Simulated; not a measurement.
# BF+ (doublet): B3LYP, wB97X-V over a scan of the distance B1–F2, 6-31G

How well do these functionals follow the top wave-function level for BF+ (doublet) over a scan of the distance B1–F2?

Computed with an electronic-structure code, Gaussian basis. Level: 6-31G, all electrons in the functionals.

To be run: B3LYP, wB97X-V, at 0.956 Å; 1.070 Å; 1.212 Å; 1.308 Å; 1.494 Å; 1.688 Å; 1.910 Å; 2.222 Å; 2.728 Å; 3.298 Å; 4.182 Å.

30 further runs of the same task are left out: 8 for a known fault of the program, 14 that didn't finish, 8 set aside as unsound or not needed. Runs told in other sessions of the task aren't counted.

**1. The geometry**

The geometry derives from a PBE0/def2-TZVP stationary point (not a proven minimum). One bond is set to the value named and the two fragments are kept rigid.

2 atoms, charge 1, spin multiplicity 2.

Atoms are counted from 1 here; the program's logs count them from 0.

Bond lengths: B1–F2 1.212 Å.

No dispersion term is added; wB97X-V holds VV10 nonlocal correlation. B3LYP takes the VWN-RPA correlation.

The geometry shown and the zero of energy belong to the point 1.212 Å. The yardstick, FCI, and other wave-function levels (R restricted, U unrestricted, valence and pair active spaces) come from earlier runs.

**2. B3LYP, 0.956 Å**

File in.yaml:

```yaml
crystal:
  periodic: [false, false, false]
  atoms:
    - {symbol: B, position_ang: [0.000000, 0.000000, 0.000000]}
    - {symbol: F, position_ang: [0.000000, 0.000000, 0.956000]}
basis:
  gaussian: {orbitals: 6-31G}
total_charge: 1
magnetization: {spin_polarized: true, initial_magnetization: 1}
hamiltonian: {xc: {name: B3LYP}}
```

Launch:

```sh
$ dft run in.yaml --threads 1 --pin off --events-out ev --progress --plain --max-ram 2393MiB
```

The program printed:

```text
Functional definition: B3LYP
  name "B3LYP"
  cite "Stephens, Devlin, Chabalowski & Frisch, J. Phys. Chem. 98, 11623 (1994) doi:10.1021/j100096a001"
  cite "Becke, Phys. Rev. A 38, 3098 (1988) doi:10.1103/PhysRevA.38.3098"
  cite "Lee, Yang & Parr, Phys. Rev. B 37, 785 (1988) doi:10.1103/PhysRevB.37.785"
  cite "Vosko, Wilk & Nusair, Can. J. Phys. 58, 1200 (1980) doi:10.1139/p80-159"
  parameter a0 = 0.2
  parameter ax = 0.72
  parameter ac = 0.81
  exchange = (1 - a0 - ax)*slater_x + ax*b88_x + a0*exact_x
  correlation = (1 - ac)*vwn_rpa_c + ac*lyp_c
202 factors; integrals over basis functions are off by at most 8.8e-5 eV
mean field evaluation 1: about -3362.4744 eV, gradient 6.4e1 eV
mean field evaluation 2: about -3332.2699 eV, gradient 1.2e2 eV
mean field evaluation 4: about -3374.4543 eV, gradient 8.0e-1 eV
mean field evaluation 8: about -3374.4558 eV, gradient 3.0e-3 eV
a density is far from that of the atoms, so the factors are made again for it
218 factors; integrals over basis functions are off by at most 5.7e-5 eV
mean field evaluation 16: about -3374.4558 eV, gradient 8.3e-6 eV
mean field -3374.45577990 eV, -124.0089626229 hartree, gradient 8.3e-6 eV, S^2 0.752243; 0 other end points of the search recorded, 0 dependent functions left out
reference -3374.45589630 eV, -124.0089669008 hartree; 7, 6 occupied and 11, 12 virtual orbitals, 218 factors
Total energy: -3374.45589630 eV, -124.0089669008 hartree
```

Run time: 0.78 s. Hardware: 1 thread of Arm Neoverse N1, shared host.

From the report: ⟨S²⟩ of the determinant 0.752 (pure doublet: 0.75).

**3. B3LYP, 1.070 Å**

in.yaml: that of step 2 with these lines changed.

```diff
@@ -4,3 +4,3 @@
     - {symbol: B, position_ang: [0.000000, 0.000000, 0.000000]}
-    - {symbol: F, position_ang: [0.000000, 0.000000, 0.956000]}
+    - {symbol: F, position_ang: [0.000000, 0.000000, 1.070000]}
 basis:
```

Same command.

The program printed, shortened:

```text
Functional definition: B3LYP
  name "B3LYP"
  cite "Stephens, Devlin, Chabalowski & Frisch, J. Phys. Chem. 98, 11623 (1994) doi:10.1021/j100096a001"
  cite "Becke, Phys. Rev. A 38, 3098 (1988) doi:10.1103/PhysRevA.38.3098"
  cite "Lee, Yang & Parr, Phys. Rev. B 37, 785 (1988) doi:10.1103/PhysRevB.37.785"
  cite "Vosko, Wilk & Nusair, Can. J. Phys. 58, 1200 (1980) doi:10.1139/p80-159"
[...]
201 factors; integrals over basis functions are off by at most 9.6e-5 eV
[...]
mean field -3378.44122214 eV, -124.1554249240 hartree, gradient 8.3e-6 eV, S^2 0.752710; 0 other end points of the search recorded, 0 dependent functions left out
reference -3378.44133763 eV, -124.1554291682 hartree; 7, 6 occupied and 11, 12 virtual orbitals, 201 factors
Total energy: -3378.44133763 eV, -124.1554291682 hartree
```

Run time: 0.48 s. Hardware: 1 thread of Arm Neoverse N1, shared host.

From the report: ⟨S²⟩ of the determinant 0.753 (pure doublet: 0.75).

**4. B3LYP, 1.212 Å**

in.yaml: that of step 3 with these lines changed.

```diff
@@ -4,3 +4,3 @@
     - {symbol: B, position_ang: [0.000000, 0.000000, 0.000000]}
-    - {symbol: F, position_ang: [0.000000, 0.000000, 1.070000]}
+    - {symbol: F, position_ang: [0.000000, 0.000000, 1.212300]}
 basis:
```

The command is unchanged.

The program printed, shortened:

```text
Functional definition: B3LYP
  name "B3LYP"
  cite "Stephens, Devlin, Chabalowski & Frisch, J. Phys. Chem. 98, 11623 (1994) doi:10.1021/j100096a001"
  cite "Becke, Phys. Rev. A 38, 3098 (1988) doi:10.1103/PhysRevA.38.3098"
  cite "Lee, Yang & Parr, Phys. Rev. B 37, 785 (1988) doi:10.1103/PhysRevB.37.785"
  cite "Vosko, Wilk & Nusair, Can. J. Phys. 58, 1200 (1980) doi:10.1139/p80-159"
[...]
201 factors; integrals over basis functions are off by at most 1.2e-4 eV
[...]
mean field -3380.01438765 eV, -124.2132376902 hartree, gradient 3.7e-5 eV, S^2 0.753379; 0 other end points of the search recorded, 0 dependent functions left out
reference -3380.01450227 eV, -124.2132419023 hartree; 7, 6 occupied and 11, 12 virtual orbitals, 201 factors
Total energy: -3380.01450227 eV, -124.2132419023 hartree
```

Wall time 0.48 s (1 thread of Arm Neoverse N1, shared host).

From the report: ⟨S²⟩ of the determinant 0.753 (pure doublet: 0.75).

**5. B3LYP, 1.308 Å**

in.yaml: that of step 4 with these lines changed.

```diff
@@ -4,3 +4,3 @@
     - {symbol: B, position_ang: [0.000000, 0.000000, 0.000000]}
-    - {symbol: F, position_ang: [0.000000, 0.000000, 1.212300]}
+    - {symbol: F, position_ang: [0.000000, 0.000000, 1.308000]}
 basis:
```

Launched as before.

The program printed, shortened:

```text
Functional definition: B3LYP
  name "B3LYP"
  cite "Stephens, Devlin, Chabalowski & Frisch, J. Phys. Chem. 98, 11623 (1994) doi:10.1021/j100096a001"
  cite "Becke, Phys. Rev. A 38, 3098 (1988) doi:10.1103/PhysRevA.38.3098"
  cite "Lee, Yang & Parr, Phys. Rev. B 37, 785 (1988) doi:10.1103/PhysRevB.37.785"
  cite "Vosko, Wilk & Nusair, Can. J. Phys. 58, 1200 (1980) doi:10.1139/p80-159"
[...]
201 factors; integrals over basis functions are off by at most 1.3e-4 eV
[...]
mean field -3380.03928512 eV, -124.2141526554 hartree, gradient 4.4e-5 eV, S^2 0.753844; 0 other end points of the search recorded, 0 dependent functions left out
reference -3380.03939955 eV, -124.2141568604 hartree; 7, 6 occupied and 11, 12 virtual orbitals, 201 factors
Total energy: -3380.03939955 eV, -124.2141568604 hartree
```

Wall time 0.48 s (1 thread of Arm Neoverse N1, shared host).

From the report: ⟨S²⟩ of the determinant 0.754 (pure doublet: 0.75).

From 1.212 Å: -2.4 kJ/mol.

**6. B3LYP, 1.494 Å**

in.yaml: that of step 5 with these lines changed.

```diff
@@ -4,3 +4,3 @@
     - {symbol: B, position_ang: [0.000000, 0.000000, 0.000000]}
-    - {symbol: F, position_ang: [0.000000, 0.000000, 1.308000]}
+    - {symbol: F, position_ang: [0.000000, 0.000000, 1.494000]}
 basis:
```

Same command.

The program printed, shortened:

```text
Functional definition: B3LYP
  name "B3LYP"
  cite "Stephens, Devlin, Chabalowski & Frisch, J. Phys. Chem. 98, 11623 (1994) doi:10.1021/j100096a001"
  cite "Becke, Phys. Rev. A 38, 3098 (1988) doi:10.1103/PhysRevA.38.3098"
  cite "Lee, Yang & Parr, Phys. Rev. B 37, 785 (1988) doi:10.1103/PhysRevB.37.785"
  cite "Vosko, Wilk & Nusair, Can. J. Phys. 58, 1200 (1980) doi:10.1139/p80-159"
[...]
201 factors; integrals over basis functions are off by at most 1.8e-4 eV
[...]
mean field -3379.10505699 eV, -124.1798204046 hartree, gradient 1.9e-5 eV, S^2 0.754833; 0 other end points of the search recorded, 0 dependent functions left out
reference -3379.10517232 eV, -124.1798246431 hartree; 7, 6 occupied and 11, 12 virtual orbitals, 201 factors
Total energy: -3379.10517232 eV, -124.1798246431 hartree
```

Run time: 0.54 s. Hardware: 1 thread of Arm Neoverse N1, shared host.

From the report: ⟨S²⟩ of the determinant 0.755 (pure doublet: 0.75).

From 1.212 Å: +87.7 kJ/mol.

**7. B3LYP, 1.688 Å**

in.yaml: that of step 6 with these lines changed.

```diff
@@ -4,3 +4,3 @@
     - {symbol: B, position_ang: [0.000000, 0.000000, 0.000000]}
-    - {symbol: F, position_ang: [0.000000, 0.000000, 1.494000]}
+    - {symbol: F, position_ang: [0.000000, 0.000000, 1.688000]}
 basis:
```

Same command.

The program printed, shortened:

```text
Functional definition: B3LYP
  name "B3LYP"
  cite "Stephens, Devlin, Chabalowski & Frisch, J. Phys. Chem. 98, 11623 (1994) doi:10.1021/j100096a001"
  cite "Becke, Phys. Rev. A 38, 3098 (1988) doi:10.1103/PhysRevA.38.3098"
  cite "Lee, Yang & Parr, Phys. Rev. B 37, 785 (1988) doi:10.1103/PhysRevB.37.785"
  cite "Vosko, Wilk & Nusair, Can. J. Phys. 58, 1200 (1980) doi:10.1139/p80-159"
[...]
201 factors; integrals over basis functions are off by at most 2.3e-4 eV
[...]
mean field -3377.75183600 eV, -124.1300904507 hartree, gradient 1.2e-5 eV, S^2 0.761969; 0 other end points of the search recorded, 0 dependent functions left out
reference -3377.75195447 eV, -124.1300948043 hartree; 7, 6 occupied and 11, 12 virtual orbitals, 201 factors
Total energy: -3377.75195447 eV, -124.1300948043 hartree
```

Run time: 0.54 s. Hardware: 1 thread of Arm Neoverse N1, shared host.

From the report: ⟨S²⟩ of the determinant 0.762 (pure doublet: 0.75).

From 1.212 Å: +218.3 kJ/mol.

**8. B3LYP, 1.910 Å**

in.yaml: that of step 7 with these lines changed.

```diff
@@ -4,3 +4,3 @@
     - {symbol: B, position_ang: [0.000000, 0.000000, 0.000000]}
-    - {symbol: F, position_ang: [0.000000, 0.000000, 1.688000]}
+    - {symbol: F, position_ang: [0.000000, 0.000000, 1.910000]}
 basis:
```

Launched as before.

The program printed, shortened:

```text
Functional definition: B3LYP
  name "B3LYP"
  cite "Stephens, Devlin, Chabalowski & Frisch, J. Phys. Chem. 98, 11623 (1994) doi:10.1021/j100096a001"
  cite "Becke, Phys. Rev. A 38, 3098 (1988) doi:10.1103/PhysRevA.38.3098"
  cite "Lee, Yang & Parr, Phys. Rev. B 37, 785 (1988) doi:10.1103/PhysRevB.37.785"
  cite "Vosko, Wilk & Nusair, Can. J. Phys. 58, 1200 (1980) doi:10.1139/p80-159"
[...]
201 factors; integrals over basis functions are off by at most 2.2e-4 eV
[...]
mean field -3376.55614822 eV, -124.0861497351 hartree, gradient 9.7e-6 eV, S^2 0.798181; 2 other end points of the search recorded, 0 dependent functions left out
reference -3376.55626981 eV, -124.0861542035 hartree; 7, 6 occupied and 11, 12 virtual orbitals, 201 factors
Total energy: -3376.55626981 eV, -124.0861542035 hartree
```

It took 1.1 s on 1 thread of Arm Neoverse N1, shared host.

From the report: ⟨S²⟩ of the determinant 0.798 (pure doublet: 0.75).

From 1.212 Å: +333.7 kJ/mol.

**9. B3LYP, 2.222 Å**

in.yaml: that of step 8 with these lines changed.

```diff
@@ -4,3 +4,3 @@
     - {symbol: B, position_ang: [0.000000, 0.000000, 0.000000]}
-    - {symbol: F, position_ang: [0.000000, 0.000000, 1.910000]}
+    - {symbol: F, position_ang: [0.000000, 0.000000, 2.222000]}
 basis:
```

The command is unchanged.

The program printed, shortened:

```text
Functional definition: B3LYP
  name "B3LYP"
  cite "Stephens, Devlin, Chabalowski & Frisch, J. Phys. Chem. 98, 11623 (1994) doi:10.1021/j100096a001"
  cite "Becke, Phys. Rev. A 38, 3098 (1988) doi:10.1103/PhysRevA.38.3098"
  cite "Lee, Yang & Parr, Phys. Rev. B 37, 785 (1988) doi:10.1103/PhysRevB.37.785"
  cite "Vosko, Wilk & Nusair, Can. J. Phys. 58, 1200 (1980) doi:10.1139/p80-159"
[...]
201 factors; integrals over basis functions are off by at most 2.6e-4 eV
[...]
mean field -3376.11465628 eV, -124.0699252055 hartree, gradient 7.1e-6 eV, S^2 0.753009; 4 other end points of the search recorded, 0 dependent functions left out
reference -3376.11476965 eV, -124.0699293717 hartree; 7, 6 occupied and 11, 12 virtual orbitals, 201 factors
Total energy: -3376.11476965 eV, -124.0699293717 hartree
```

Run time: 1.6 s. Hardware: 1 thread of Arm Neoverse N1, shared host.

From the report: ⟨S²⟩ of the determinant 0.753 (pure doublet: 0.75).

From 1.212 Å: +376.3 kJ/mol.

**10. B3LYP, 2.728 Å**

in.yaml: that of step 9 with these lines changed.

```diff
@@ -4,3 +4,3 @@
     - {symbol: B, position_ang: [0.000000, 0.000000, 0.000000]}
-    - {symbol: F, position_ang: [0.000000, 0.000000, 2.222000]}
+    - {symbol: F, position_ang: [0.000000, 0.000000, 2.728000]}
 basis:
```

Launched as before.

The program printed, shortened:

```text
Functional definition: B3LYP
  name "B3LYP"
  cite "Stephens, Devlin, Chabalowski & Frisch, J. Phys. Chem. 98, 11623 (1994) doi:10.1021/j100096a001"
  cite "Becke, Phys. Rev. A 38, 3098 (1988) doi:10.1103/PhysRevA.38.3098"
  cite "Lee, Yang & Parr, Phys. Rev. B 37, 785 (1988) doi:10.1103/PhysRevB.37.785"
  cite "Vosko, Wilk & Nusair, Can. J. Phys. 58, 1200 (1980) doi:10.1139/p80-159"
[...]
201 factors; integrals over basis functions are off by at most 2.8e-4 eV
[...]
mean field -3375.98589467 eV, -124.0651933036 hartree, gradient 8.2e-6 eV, S^2 0.752406; 3 other end points of the search recorded, 0 dependent functions left out
reference -3375.98601606 eV, -124.0651977648 hartree; 7, 6 occupied and 11, 12 virtual orbitals, 201 factors
Total energy: -3375.98601606 eV, -124.0651977648 hartree
```

Wall time 1.4 s (1 thread of Arm Neoverse N1, shared host).

From the report: ⟨S²⟩ of the determinant 0.752 (pure doublet: 0.75).

From 1.212 Å: +388.7 kJ/mol.

**11. B3LYP, 3.298 Å**

in.yaml: that of step 10 with these lines changed.

```diff
@@ -4,3 +4,3 @@
     - {symbol: B, position_ang: [0.000000, 0.000000, 0.000000]}
-    - {symbol: F, position_ang: [0.000000, 0.000000, 2.728000]}
+    - {symbol: F, position_ang: [0.000000, 0.000000, 3.298000]}
 basis:
```

Same command.

The program printed, shortened:

```text
Functional definition: B3LYP
  name "B3LYP"
  cite "Stephens, Devlin, Chabalowski & Frisch, J. Phys. Chem. 98, 11623 (1994) doi:10.1021/j100096a001"
  cite "Becke, Phys. Rev. A 38, 3098 (1988) doi:10.1103/PhysRevA.38.3098"
  cite "Lee, Yang & Parr, Phys. Rev. B 37, 785 (1988) doi:10.1103/PhysRevB.37.785"
  cite "Vosko, Wilk & Nusair, Can. J. Phys. 58, 1200 (1980) doi:10.1139/p80-159"
[...]
201 factors; integrals over basis functions are off by at most 5.0e-4 eV
[...]
mean field -3375.81391530 eV, -124.0588731784 hartree, gradient 4.7e-7 eV, S^2 0.751570; 2 other end points of the search recorded, 0 dependent functions left out
reference -3375.81404660 eV, -124.0588780037 hartree; 7, 6 occupied and 11, 12 virtual orbitals, 201 factors
Total energy: -3375.81404660 eV, -124.0588780037 hartree
```

It took 1.5 s on 1 thread of Arm Neoverse N1, shared host.

From the report: ⟨S²⟩ of the determinant 0.752 (pure doublet: 0.75).

From 1.212 Å: +405.3 kJ/mol.

**12. B3LYP, 4.182 Å**

in.yaml: that of step 11 with these lines changed.

```diff
@@ -4,3 +4,3 @@
     - {symbol: B, position_ang: [0.000000, 0.000000, 0.000000]}
-    - {symbol: F, position_ang: [0.000000, 0.000000, 3.298000]}
+    - {symbol: F, position_ang: [0.000000, 0.000000, 4.182000]}
 basis:
```

Launched as before.

The program printed, shortened:

```text
Functional definition: B3LYP
  name "B3LYP"
  cite "Stephens, Devlin, Chabalowski & Frisch, J. Phys. Chem. 98, 11623 (1994) doi:10.1021/j100096a001"
  cite "Becke, Phys. Rev. A 38, 3098 (1988) doi:10.1103/PhysRevA.38.3098"
  cite "Lee, Yang & Parr, Phys. Rev. B 37, 785 (1988) doi:10.1103/PhysRevB.37.785"
  cite "Vosko, Wilk & Nusair, Can. J. Phys. 58, 1200 (1980) doi:10.1139/p80-159"
[...]
201 factors; integrals over basis functions are off by at most 1.9e-4 eV
[...]
mean field -3375.69678780 eV, -124.0545688223 hartree, gradient 2.2e-6 eV, S^2 0.750656; 3 other end points of the search recorded, 0 dependent functions left out
reference -3375.69692866 eV, -124.0545739987 hartree; 7, 6 occupied and 11, 12 virtual orbitals, 201 factors
Total energy: -3375.69692866 eV, -124.0545739987 hartree
```

Wall time 1.5 s (1 thread of Arm Neoverse N1, shared host).

From the report: ⟨S²⟩ of the determinant 0.751 (pure doublet: 0.75).

From 1.212 Å: +416.6 kJ/mol.

**13. wB97X-V, 0.956 Å**

File in.yaml:

```yaml
crystal:
  periodic: [false, false, false]
  atoms:
    - {symbol: B, position_ang: [0.000000, 0.000000, 0.000000]}
    - {symbol: F, position_ang: [0.000000, 0.000000, 0.956000]}
basis:
  gaussian: {orbitals: 6-31G}
total_charge: 1
magnetization: {spin_polarized: true, initial_magnetization: 1}
hamiltonian: {xc: {name: wB97X-V}}
```

Same command.

The program printed, shortened:

```text
Functional definition: wB97X-V
  name "wB97X-V"
  cite "Mardirossian & Head-Gordon, Phys. Chem. Chem. Phys. 16, 9904 (2014) doi:10.1039/C3CP54374A"
  cite "Becke, J. Chem. Phys. 107, 8554 (1997) doi:10.1063/1.475007"
  cite "Vydrov & Van Voorhis, J. Chem. Phys. 133, 244103 (2010) doi:10.1063/1.3521275"
[...]
      + integral(e_c_pw_opposite_spin*poly(b97_u_opposite, cos0, cos1)) + vv10(b, c)
202 factors; integrals over basis functions are off by at most 8.8e-5 eV
75 factors; integrals over basis functions are off by at most 5.1e-6 eV
[...]
a density is far from that of the atoms, so the factors are made again for it
218 factors; integrals over basis functions are off by at most 5.7e-5 eV
75 factors; integrals over basis functions are off by at most 3.5e-6 eV
[...]
mean field -3373.07820508 eV, -123.9583376821 hartree, gradient 1.2e-5 eV, S^2 0.752184; 0 other end points of the search recorded, 0 dependent functions left out
reference -3373.07820532 eV, -123.9583376910 hartree; 7, 6 occupied and 11, 12 virtual orbitals, 218 factors
Total energy: -3373.07820532 eV, -123.9583376910 hartree
```

It took 3.6 s on 1 thread of Arm Neoverse N1, shared host.

From the report: ⟨S²⟩ of the determinant 0.752 (pure doublet: 0.75).

**14. wB97X-V, 1.070 Å**

in.yaml: that of step 13 with these lines changed.

```diff
@@ -4,3 +4,3 @@
     - {symbol: B, position_ang: [0.000000, 0.000000, 0.000000]}
-    - {symbol: F, position_ang: [0.000000, 0.000000, 0.956000]}
+    - {symbol: F, position_ang: [0.000000, 0.000000, 1.070000]}
 basis:
```

Same command.

The program printed, shortened:

```text
Functional definition: wB97X-V
  name "wB97X-V"
  cite "Mardirossian & Head-Gordon, Phys. Chem. Chem. Phys. 16, 9904 (2014) doi:10.1039/C3CP54374A"
  cite "Becke, J. Chem. Phys. 107, 8554 (1997) doi:10.1063/1.475007"
  cite "Vydrov & Van Voorhis, J. Chem. Phys. 133, 244103 (2010) doi:10.1063/1.3521275"
[...]
      + integral(e_c_pw_opposite_spin*poly(b97_u_opposite, cos0, cos1)) + vv10(b, c)
201 factors; integrals over basis functions are off by at most 9.6e-5 eV
75 factors; integrals over basis functions are off by at most 4.9e-6 eV
[...]
mean field -3377.12553410 eV, -124.1070742802 hartree, gradient 4.4e-5 eV, S^2 0.752578; 0 other end points of the search recorded, 0 dependent functions left out
reference -3377.12553438 eV, -124.1070742907 hartree; 7, 6 occupied and 11, 12 virtual orbitals, 201 factors
Total energy: -3377.12553438 eV, -124.1070742907 hartree
```

It took 1.8 s on 1 thread of Arm Neoverse N1, shared host.

From the report: ⟨S²⟩ of the determinant 0.753 (pure doublet: 0.75).

**15. wB97X-V, 1.212 Å**

in.yaml: that of step 14 with these lines changed.

```diff
@@ -4,3 +4,3 @@
     - {symbol: B, position_ang: [0.000000, 0.000000, 0.000000]}
-    - {symbol: F, position_ang: [0.000000, 0.000000, 1.070000]}
+    - {symbol: F, position_ang: [0.000000, 0.000000, 1.212300]}
 basis:
```

Launched as before.

The program printed, shortened:

```text
Functional definition: wB97X-V
  name "wB97X-V"
  cite "Mardirossian & Head-Gordon, Phys. Chem. Chem. Phys. 16, 9904 (2014) doi:10.1039/C3CP54374A"
  cite "Becke, J. Chem. Phys. 107, 8554 (1997) doi:10.1063/1.475007"
  cite "Vydrov & Van Voorhis, J. Chem. Phys. 133, 244103 (2010) doi:10.1063/1.3521275"
[...]
      + integral(e_c_pw_opposite_spin*poly(b97_u_opposite, cos0, cos1)) + vv10(b, c)
201 factors; integrals over basis functions are off by at most 1.2e-4 eV
75 factors; integrals over basis functions are off by at most 6.8e-6 eV
[...]
mean field -3378.74572902 eV, -124.1666153454 hartree, gradient 1.4e-5 eV, S^2 0.753078; 0 other end points of the search recorded, 0 dependent functions left out
reference -3378.74572915 eV, -124.1666153501 hartree; 7, 6 occupied and 11, 12 virtual orbitals, 201 factors
Total energy: -3378.74572915 eV, -124.1666153501 hartree
```

Run time: 1.8 s. Hardware: 1 thread of Arm Neoverse N1, shared host.

From the report: ⟨S²⟩ of the determinant 0.753 (pure doublet: 0.75).

**16. wB97X-V, 1.308 Å**

in.yaml: that of step 15 with these lines changed.

```diff
@@ -4,3 +4,3 @@
     - {symbol: B, position_ang: [0.000000, 0.000000, 0.000000]}
-    - {symbol: F, position_ang: [0.000000, 0.000000, 1.212300]}
+    - {symbol: F, position_ang: [0.000000, 0.000000, 1.308000]}
 basis:
```

Same command.

The program printed, shortened:

```text
Functional definition: wB97X-V
  name "wB97X-V"
  cite "Mardirossian & Head-Gordon, Phys. Chem. Chem. Phys. 16, 9904 (2014) doi:10.1039/C3CP54374A"
  cite "Becke, J. Chem. Phys. 107, 8554 (1997) doi:10.1063/1.475007"
  cite "Vydrov & Van Voorhis, J. Chem. Phys. 133, 244103 (2010) doi:10.1063/1.3521275"
[...]
      + integral(e_c_pw_opposite_spin*poly(b97_u_opposite, cos0, cos1)) + vv10(b, c)
201 factors; integrals over basis functions are off by at most 1.3e-4 eV
75 factors; integrals over basis functions are off by at most 8.0e-6 eV
[...]
mean field -3378.78571608 eV, -124.1680848427 hartree, gradient 3.3e-5 eV, S^2 0.753370; 0 other end points of the search recorded, 0 dependent functions left out
reference -3378.78571607 eV, -124.1680848424 hartree; 7, 6 occupied and 11, 12 virtual orbitals, 201 factors
Total energy: -3378.78571607 eV, -124.1680848424 hartree
```

Run time: 2 s. Hardware: 1 thread of Arm Neoverse N1, shared host.

From the report: ⟨S²⟩ of the determinant 0.753 (pure doublet: 0.75).

From 1.212 Å: -3.9 kJ/mol.

(Continued in part 2 of 2.)
